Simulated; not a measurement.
Problem. YN (rock salt, space group No. 225) is relaxed with HSE06 in a plane-wave PAW code. What lattice parameters of the conventional cell result?

Solution. a = 4.882 Å.

Problem. Is it a metal or does it have a gap at this level?

Solution. A gap of 1.08 eV, indirect.

Measured, for comparison: a (Å) 4.877 [temperature not stated; as given in G. Soto, M.G. Moreno-Armenta, A. Reyes-Serrato, Computational Materials Science (2007), arXiv:cond-mat/0703568] against 4.882. The calculation is for a static lattice.

Space group Fm-3m (rock salt). The cell was relaxed with HSE06 under the symmetry of its start. The run is not spin-polarised. The hybrid was solved on a coarse mesh, the path and, where they were found, the r²SCAN edge points; its band edges are the extreme levels among these. Scalar-relativistic: spin–orbit coupling is off unless named, which matters more the heavier the elements.

Potentials: the earlier of the program's two PAW sets. The files were generated under PBE; for other functionals the program regenerates the frozen cores, and for LDA and PBEsol the local potential too.
